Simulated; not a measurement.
# SiS (singlet): RKS PBE0, RPA-PBE over a scan of the distance Si1–S2, cc-pVDZ

How well do these functionals follow the top wave-function level for SiS (singlet) over a scan of the distance Si1–S2?

The runs use an electronic-structure code, Gaussian basis; cc-pVDZ, all electrons in the functionals, frozen cores in the correlation of double hybrids and RPA.

The runs, in order: RKS PBE0, RPA-PBE, at 1.532 Å; 1.764 Å; 1.930 Å; 2.098 Å; 2.344 Å; 2.619 Å; 3.150 Å; 3.577 Å; 4.165 Å; 5.178 Å; 6.716 Å (not every functional at every point).

19 further runs of the same task are left out: 2 for a known fault of the program, 14 that didn't finish, 3 set aside as unsound or not needed.

### Step 1. The geometry

The geometry derives from a PBE0/def2-TZVP stationary point (not a proven minimum). One bond is set to the value named and the two fragments are kept rigid.

2 atoms, charge 0, spin multiplicity 1.

Atoms are counted from 1 here; the program's logs count them from 0.

Bond lengths: Si1–S2 1.930 Å.

No dispersion term is added.

The geometry shown and the zero of energy belong to the point 1.930 Å. The yardstick, RCCSDTQ, and other wave-function levels (R restricted, U unrestricted, valence and pair active spaces) come from earlier runs.

### Step 2. RKS PBE0, 2.344 Å

The input, in.yaml:

```yaml
crystal:
  periodic: [false, false, false]
  atoms:
    - {symbol: Si, position_ang: [0.000000, 0.000000, 0.000000]}
    - {symbol: S, position_ang: [0.000000, 0.000000, 2.344000]}
basis:
  gaussian: {orbitals: cc-pVDZ}
hamiltonian: {xc: {name: PBE0}}
```

On the command line:

```console
> dft run in.yaml --threads 1 --pin off --events-out ev --progress --plain --max-ram 2393MiB
```

What it wrote:

```text
Functional definition: PBE0
  name "PBE0"
  cite "Adamo & Barone, J. Chem. Phys. 110, 6158 (1999) doi:10.1063/1.478522"
  cite "Perdew, Burke & Ernzerhof, Phys. Rev. Lett. 77, 3865 (1996) doi:10.1103/PhysRevLett.77.3865"
  parent pbe
  parameter a = 0.25
  parameter kappa = 0.804
  parameter beta = 0.06672455060314922
  exchange = (1 - a)*pbe_x(kappa = kappa, mu = beta*pi^2/3) + a*exact_x
  correlation = pbe_c(beta = beta)
377 factors; integrals over basis functions are off by at most 1.3e-3 eV
mean field evaluation 1: about -18700.4475 eV, gradient 3.0e1 eV
mean field evaluation 2: about -18631.4849 eV, gradient 1.1e2 eV
mean field evaluation 4: about -18704.6105 eV, gradient 2.2e0 eV
mean field evaluation 8: about -18704.6300 eV, gradient 1.6e-1 eV
mean field -18704.63008576 eV, -687.3824771980 hartree, gradient 7.7e-5 eV, S^2 0.000000; 0 other end points of the search recorded, 0 dependent functions left out
reference -18704.63010381 eV, -687.3824778615 hartree; 15, 15 occupied and 21, 21 virtual orbitals, 377 factors
Total energy: -18704.63010381 eV, -687.3824778615 hartree
```

Wall time 0.54 s (1 thread of Arm Neoverse V1, shared host).

### Step 3. RKS PBE0, 2.619 Å

The input, in.yaml:

```yaml
crystal:
  periodic: [false, false, false]
  atoms:
    - {symbol: Si, position_ang: [0.000000, 0.000000, 0.000000]}
    - {symbol: S, position_ang: [0.000000, 0.000000, 2.619000]}
basis:
  gaussian: {orbitals: cc-pVDZ}
hamiltonian: {xc: {name: PBE0}}
```

Launched as before.

What it wrote:

```text
Functional definition: PBE0
  name "PBE0"
  cite "Adamo & Barone, J. Chem. Phys. 110, 6158 (1999) doi:10.1063/1.478522"
  cite "Perdew, Burke & Ernzerhof, Phys. Rev. Lett. 77, 3865 (1996) doi:10.1103/PhysRevLett.77.3865"
  parent pbe
  parameter a = 0.25
  parameter kappa = 0.804
  parameter beta = 0.06672455060314922
  exchange = (1 - a)*pbe_x(kappa = kappa, mu = beta*pi^2/3) + a*exact_x
  correlation = pbe_c(beta = beta)
379 factors; integrals over basis functions are off by at most 9.3e-4 eV
mean field evaluation 1: about -18695.9714 eV, gradient 3.6e1 eV
mean field evaluation 2: about -18593.8118 eV, gradient 1.2e2 eV
mean field evaluation 4: about -18702.1920 eV, gradient 1.6e1 eV
mean field evaluation 8: about -18703.0944 eV, gradient 4.0e-1 eV
mean field evaluation 16: about -18703.0945 eV, gradient 3.1e-5 eV
mean field -18703.09449296 eV, -687.3260452037 hartree, gradient 3.4e-5 eV, S^2 0.000000; 0 other end points of the search recorded, 0 dependent functions left out
reference -18703.09451143 eV, -687.3260458823 hartree; 15, 15 occupied and 21, 21 virtual orbitals, 379 factors
Total energy: -18703.09451143 eV, -687.3260458823 hartree
```

Run time: 0.54 s. Hardware: 1 thread of Arm Neoverse V1, shared host.

### Step 4. RKS PBE0, 3.150 Å

The input, in.yaml:

```yaml
crystal:
  periodic: [false, false, false]
  atoms:
    - {symbol: Si, position_ang: [0.000000, 0.000000, 0.000000]}
    - {symbol: S, position_ang: [0.000000, 0.000000, 3.150000]}
basis:
  gaussian: {orbitals: cc-pVDZ}
hamiltonian: {xc: {name: PBE0}}
```

Same command.

What it wrote:

```text
Functional definition: PBE0
  name "PBE0"
  cite "Adamo & Barone, J. Chem. Phys. 110, 6158 (1999) doi:10.1063/1.478522"
  cite "Perdew, Burke & Ernzerhof, Phys. Rev. Lett. 77, 3865 (1996) doi:10.1103/PhysRevLett.77.3865"
  parent pbe
  parameter a = 0.25
  parameter kappa = 0.804
  parameter beta = 0.06672455060314922
  exchange = (1 - a)*pbe_x(kappa = kappa, mu = beta*pi^2/3) + a*exact_x
  correlation = pbe_c(beta = beta)
379 factors; integrals over basis functions are off by at most 5.4e-4 eV
mean field evaluation 1: about -18687.7188 eV, gradient 4.2e1 eV
mean field evaluation 2: about -18560.1182 eV, gradient 1.2e2 eV
mean field evaluation 4: about -18636.3461 eV, gradient 1.1e2 eV
mean field evaluation 8: about -18700.5619 eV, gradient 2.5e-2 eV
mean field evaluation 16: about -18699.5600 eV, gradient 1.6e1 eV
mean field -18700.56147533 eV, -687.2329585224 hartree, gradient 7.2e-5 eV, S^2 0.000000; 1 other end points of the search recorded, 0 dependent functions left out
reference -18700.56149504 eV, -687.2329592469 hartree; 15, 15 occupied and 21, 21 virtual orbitals, 379 factors
Total energy: -18700.56149504 eV, -687.2329592469 hartree
```

Wall time 0.72 s (1 thread of Arm Neoverse V1, shared host).

### Step 5. RKS PBE0, 3.577 Å

The input, in.yaml:

```yaml
crystal:
  periodic: [false, false, false]
  atoms:
    - {symbol: Si, position_ang: [0.000000, 0.000000, 0.000000]}
    - {symbol: S, position_ang: [0.000000, 0.000000, 3.577000]}
basis:
  gaussian: {orbitals: cc-pVDZ}
hamiltonian: {xc: {name: PBE0}}
```

The command is unchanged.

What it wrote, shortened:

```text
Functional definition: PBE0
  name "PBE0"
  cite "Adamo & Barone, J. Chem. Phys. 110, 6158 (1999) doi:10.1063/1.478522"
  cite "Perdew, Burke & Ernzerhof, Phys. Rev. Lett. 77, 3865 (1996) doi:10.1103/PhysRevLett.77.3865"
  parent pbe
[...]
381 factors; integrals over basis functions are off by at most 3.7e-4 eV
[...]
mean field -18699.15368284 eV, -687.1812231027 hartree, gradient 1.6e-5 eV, S^2 0.000000; 6 other end points of the search recorded, 0 dependent functions left out
reference -18699.15370329 eV, -687.1812238543 hartree; 15, 15 occupied and 21, 21 virtual orbitals, 381 factors
Total energy: -18699.15370329 eV, -687.1812238543 hartree
```

Wall time 1.8 s (1 thread of Arm Neoverse V1, shared host).

### Step 6. RKS PBE0, 4.165 Å

The input, in.yaml:

```yaml
crystal:
  periodic: [false, false, false]
  atoms:
    - {symbol: Si, position_ang: [0.000000, 0.000000, 0.000000]}
    - {symbol: S, position_ang: [0.000000, 0.000000, 4.165000]}
basis:
  gaussian: {orbitals: cc-pVDZ}
hamiltonian: {xc: {name: PBE0}}
```

Launched as before.

What it wrote, shortened:

```text
Functional definition: PBE0
  name "PBE0"
  cite "Adamo & Barone, J. Chem. Phys. 110, 6158 (1999) doi:10.1063/1.478522"
  cite "Perdew, Burke & Ernzerhof, Phys. Rev. Lett. 77, 3865 (1996) doi:10.1103/PhysRevLett.77.3865"
  parent pbe
[...]
380 factors; integrals over basis functions are off by at most 1.4e-4 eV
[...]
mean field -18697.94256378 eV, -687.1367152981 hartree, gradient 8.6e-6 eV, S^2 0.000000; 7 other end points of the search recorded, 0 dependent functions left out
reference -18697.94258296 eV, -687.1367160033 hartree; 15, 15 occupied and 21, 21 virtual orbitals, 380 factors
Total energy: -18697.94258296 eV, -687.1367160033 hartree
```

Wall time 4.3 s (1 thread of Arm Neoverse V1, shared host).

### Step 7. RKS PBE0, 5.178 Å

The input, in.yaml:

```yaml
crystal:
  periodic: [false, false, false]
  atoms:
    - {symbol: Si, position_ang: [0.000000, 0.000000, 0.000000]}
    - {symbol: S, position_ang: [0.000000, 0.000000, 5.178000]}
basis:
  gaussian: {orbitals: cc-pVDZ}
hamiltonian: {xc: {name: PBE0}}
```

The command is unchanged.

What it wrote, shortened:

```text
Functional definition: PBE0
  name "PBE0"
  cite "Adamo & Barone, J. Chem. Phys. 110, 6158 (1999) doi:10.1063/1.478522"
  cite "Perdew, Burke & Ernzerhof, Phys. Rev. Lett. 77, 3865 (1996) doi:10.1103/PhysRevLett.77.3865"
  parent pbe
[...]
378 factors; integrals over basis functions are off by at most 1.2e-4 eV
[...]
mean field -18697.31059287 eV, -687.1134907956 hartree, gradient 2.2e-6 eV, S^2 0.000000; 8 other end points of the search recorded, 0 dependent functions left out
reference -18697.31061393 eV, -687.1134915696 hartree; 15, 15 occupied and 21, 21 virtual orbitals, 378 factors
Total energy: -18697.31061393 eV, -687.1134915696 hartree
```

It took 2.4 s on 1 thread of Arm Neoverse V1, shared host.

### Step 8. RKS PBE0, 6.716 Å

The input, in.yaml:

```yaml
crystal:
  periodic: [false, false, false]
  atoms:
    - {symbol: Si, position_ang: [0.000000, 0.000000, 0.000000]}
    - {symbol: S, position_ang: [0.000000, 0.000000, 6.716000]}
basis:
  gaussian: {orbitals: cc-pVDZ}
hamiltonian: {xc: {name: PBE0}}
```

The command is unchanged.

What it wrote, shortened:

```text
Functional definition: PBE0
  name "PBE0"
  cite "Adamo & Barone, J. Chem. Phys. 110, 6158 (1999) doi:10.1063/1.478522"
  cite "Perdew, Burke & Ernzerhof, Phys. Rev. Lett. 77, 3865 (1996) doi:10.1103/PhysRevLett.77.3865"
  parent pbe
[...]
377 factors; integrals over basis functions are off by at most 1.2e-4 eV
[...]
mean field -18697.12012486 eV, -687.1064912255 hartree, gradient 2.4e-6 eV, S^2 0.000000; 14 other end points of the search recorded, 0 dependent functions left out
reference -18697.12014752 eV, -687.1064920581 hartree; 15, 15 occupied and 21, 21 virtual orbitals, 377 factors
Total energy: -18697.12014752 eV, -687.1064920581 hartree
```

It took 4.7 s on 1 thread of Arm Neoverse V1, shared host.

### Step 9. RPA-PBE, 1.532 Å

The input, in.yaml:

```yaml
crystal:
  periodic: [false, false, false]
  atoms:
    - {symbol: Si, position_ang: [0.000000, 0.000000, 0.000000]}
    - {symbol: S, position_ang: [0.000000, 0.000000, 1.532000]}
basis:
  gaussian: {orbitals: cc-pVDZ}
hamiltonian: {xc: {name: PBE}}
correlation: {method: rpa, electrons: outside_noble_gas}
```

Same command.

What it wrote:

```text
Functional definition: PBE
  name "PBE"
  cite "Perdew, Burke & Ernzerhof, Phys. Rev. Lett. 77, 3865 (1996) doi:10.1103/PhysRevLett.77.3865"
  parent pbe
  parameter kappa = 0.804
  parameter beta = 0.06672455060314922
  exchange = pbe_x(kappa = kappa, mu = beta*pi^2/3)
  correlation = pbe_c(beta = beta)
377 factors; integrals over basis functions are off by at most 1.2e-3 eV
mean field evaluation 1: about -18697.0096 eV, gradient 2.5e1 eV
mean field evaluation 2: about -18697.0098 eV, gradient 2.5e1 eV
mean field evaluation 4: about -18698.7656 eV, gradient 7.2e0 eV
mean field evaluation 8: about -18698.9580 eV, gradient 1.3e-2 eV
mean field -18698.95797449 eV, -687.1740309534 hartree, gradient 8.5e-6 eV, S^2 0.000000; 0 other end points of the search recorded, 0 dependent functions left out
10 core orbitals not correlated: weight in the atoms' cores, before any rotation towards them, 1.000 or more for the frozen orbitals, at most 0.000 for the correlated occupied ones
reference -18674.50063271 eV, -686.2752402211 hartree; 5, 5 occupied and 21, 21 virtual orbitals, 377 factors
Total energy: -18683.19157375 eV, -686.5946264132 hartree
```

Run time: 0.69 s. Hardware: 1 thread of Arm Neoverse V1, shared host.

### Step 10. RPA-PBE, 1.764 Å

Edit in.yaml of step 9 so:

```diff
@@ -4,3 +4,3 @@
     - {symbol: Si, position_ang: [0.000000, 0.000000, 0.000000]}
-    - {symbol: S, position_ang: [0.000000, 0.000000, 1.532000]}
+    - {symbol: S, position_ang: [0.000000, 0.000000, 1.764000]}
 basis:
```

Same command.

What it wrote:

```text
Functional definition: PBE
  name "PBE"
  cite "Perdew, Burke & Ernzerhof, Phys. Rev. Lett. 77, 3865 (1996) doi:10.1103/PhysRevLett.77.3865"
  parent pbe
  parameter kappa = 0.804
  parameter beta = 0.06672455060314922
  exchange = pbe_x(kappa = kappa, mu = beta*pi^2/3)
  correlation = pbe_c(beta = beta)
377 factors; integrals over basis functions are off by at most 9.8e-4 eV
mean field evaluation 1: about -18702.2998 eV, gradient 2.1e1 eV
mean field evaluation 2: about -18702.2981 eV, gradient 2.1e1 eV
mean field evaluation 4: about -18703.0787 eV, gradient 1.3e1 eV
mean field evaluation 8: about -18703.7356 eV, gradient 7.2e-2 eV
mean field -18703.73558921 eV, -687.3496050561 hartree, gradient 9.0e-7 eV, S^2 0.000000; 0 other end points of the search recorded, 0 dependent functions left out
10 core orbitals not correlated: weight in the atoms' cores, before any rotation towards them, 1.000 or more for the frozen orbitals, at most 0.000 for the correlated occupied ones
reference -18679.08318178 eV, -686.4436457930 hartree; 5, 5 occupied and 21, 21 virtual orbitals, 377 factors
Total energy: -18688.16161049 eV, -686.7772718946 hartree
```

Run time: 0.69 s. Hardware: 1 thread of Arm Neoverse V1, shared host.

(Continued in part 2 of 2.)
